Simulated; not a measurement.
According to DFT-PBE with PAW potentials, PbCl2 in the orthorhombic phase (Pnma; Pb on 4c, Cl on 4c, Cl on 4c) relaxes to a = 7.801 Å, b = 4.580 Å, c = 9.479 Å. Cl on 4c has 3 nearest neighbours from 2.81 Å (trigonal pyramidal). Against the elements it lies at -1.16 eV/atom, with no fitted shifts.

The Kohn–Sham gap is 3.75 eV (indirect). The hole mass is 1.8, 2.8, 5.9 mₑ (principal values).

Measured, for comparison: gap (eV) 4.86 [temperature not stated; as given in arXiv:1606.03425] against 3.75 (no spin–orbit coupling); ΔH_f (eV/atom) -1.24 [room temperature; 298 K; as given in Amanda Wang, Ryan Kingsbury, Matthew McDermott et al., Scientific Reports (2021), doi:10.1038/s41598-021-94550-5] against -1.16. The calculation is for a static lattice.

The cell is a constructed one: a structure type filled with these elements; the Crystallography Open Database files this formula in space group No. 62, but the cells were not matched. Its standing as an ambient phase is unchecked. Symmetry was held in the PBE relaxation; its stability against distortions is not shown here. The references are the lowest solids computed at this level, not always the standard phases (solids in place of the gases). Spin–orbit coupling is left out wherever it is not named.

Potentials: the later of the program's two PAW sets.
